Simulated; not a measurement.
CdGeAs$_{2}$:
```xyz
8
Lattice="-3.0238 3.0238 5.7438 3.0238 -3.0238 5.7438 3.0238 3.0238 -5.7438" Properties=species:S:1:pos:R:3 pbc="T T T"
Cd     3.0238     0.0000     2.8719
Cd     0.0000     0.0000     5.7438
Ge     0.0000     0.0000     0.0000
Ge     0.0000     3.0238     2.8719
As     1.3502     4.5357     1.4359
As     1.5119     1.6736     4.3078
As     1.6736    -1.5119     7.1797
As     1.5119     1.3502    -1.4359
```

Relaxed with PBE.

Question: Which orbitals make up the states near the Fermi level in DFT-PBE with PAW potentials?

Answer: Within 0.5 eV of the Fermi level: As 4p 87 %. Projections are on Löwdin-orthogonalised atomic valence shells; empty p or d shells of many metals are not among them.

Question: Tabulate the density of states.

Answer: States/eV per cell of 8 atoms, in 0.25 eV bins, energy from the Fermi level.

| E (eV) | total | As 4p | Ge 4p | Cd 5s |
|---|---|---|---|---|
| -7.85 | 1.73 | 0.08 | 0.07 | 0.00 |
| -7.60 | 3.45 | 0.45 | 0.22 | 0.02 |
| -7.35 | 2.72 | 0.51 | 0.20 | 0.04 |
| -7.10 | 0.88 | 0.19 | 0.07 | 0.02 |
| -6.85 | 1.15 | 0.28 | 0.09 | 0.04 |
| -6.60 | 3.15 | 0.80 | 0.21 | 0.21 |
| -6.35 | 2.77 | 0.67 | 0.19 | 0.17 |
| -6.10 | 0.77 | 0.16 | 0.05 | 0.03 |
| -5.85 | 0.00 | 0.00 | 0.00 | 0.00 |
| -5.60 | 0.00 | 0.00 | 0.00 | 0.00 |
| -5.35 | 0.00 | 0.00 | 0.00 | 0.00 |
| -5.10 | 0.00 | 0.00 | 0.00 | 0.00 |
| -4.85 | 0.46 | 0.25 | 0.09 | 0.11 |
| -4.60 | 2.43 | 1.33 | 0.41 | 0.58 |
| -4.35 | 3.17 | 1.75 | 0.50 | 0.74 |
| -4.10 | 4.73 | 2.67 | 0.70 | 1.11 |
| -3.85 | 4.21 | 2.33 | 1.11 | 0.49 |
| -3.60 | 5.15 | 2.90 | 1.60 | 0.33 |
| -3.35 | 4.75 | 2.77 | 1.48 | 0.32 |
| -3.10 | 6.07 | 3.63 | 1.73 | 0.44 |
| -2.85 | 4.55 | 2.84 | 1.16 | 0.24 |
| -2.60 | 5.30 | 3.42 | 1.13 | 0.20 |
| -2.35 | 4.43 | 2.87 | 0.88 | 0.14 |
| -2.10 | 4.61 | 3.25 | 0.78 | 0.10 |
| -1.85 | 4.27 | 3.12 | 0.68 | 0.07 |
| -1.60 | 4.31 | 3.33 | 0.41 | 0.10 |
| -1.35 | 5.44 | 4.40 | 0.42 | 0.08 |
| -1.10 | 4.72 | 3.81 | 0.37 | 0.06 |
| -0.85 | 3.75 | 3.14 | 0.21 | 0.04 |
| -0.60 | 5.48 | 4.77 | 0.21 | 0.02 |
| -0.35 | 1.90 | 1.65 | 0.08 | 0.00 |
| -0.10 | 0.26 | 0.23 | 0.01 | 0.00 |
| 0.15 | 0.01 | 0.01 | 0.00 | 0.00 |
| 0.40 | 0.05 | 0.03 | 0.00 | 0.01 |
| 0.65 | 0.51 | 0.23 | 0.05 | 0.06 |
| 0.90 | 1.73 | 0.85 | 0.16 | 0.14 |
| 1.15 | 3.10 | 1.70 | 0.25 | 0.14 |
| 1.40 | 5.02 | 2.77 | 0.54 | 0.08 |
| 1.65 | 4.23 | 1.87 | 0.83 | 0.08 |
| 1.90 | 2.89 | 0.90 | 0.91 | 0.15 |
| 2.15 | 3.29 | 0.71 | 1.26 | 0.37 |
| 2.40 | 6.32 | 1.34 | 2.42 | 0.77 |
| 2.65 | 4.10 | 0.94 | 1.48 | 0.49 |
| 2.90 | 3.61 | 0.91 | 1.11 | 0.53 |
| 3.15 | 3.19 | 0.90 | 0.87 | 0.49 |
| 3.40 | 4.37 | 1.40 | 1.26 | 0.61 |
| 3.65 | 5.92 | 1.81 | 1.85 | 0.60 |
| 3.90 | 4.87 | 1.44 | 1.29 | 0.52 |
| 4.15 | 4.29 | 1.23 | 1.02 | 0.43 |
| 4.40 | 4.87 | 1.32 | 1.17 | 0.36 |
| 4.65 | 6.15 | 1.64 | 1.36 | 0.47 |

Space group I-42d (chalcopyrite). The cell was relaxed with PBE under the symmetry of its start. The measured gap is 0.57 eV (direct; temperature not stated; as given in Sergey N. Rashkeev, Sukit Limpijumnong, Walter R. L. Lambrecht, Physical review. B, Condensed matter (1999), arXiv:cond-mat/9809378), which this level misses. Spin–orbit coupling is left out wherever it is not named.

Potentials: the later of the program's two PAW sets.
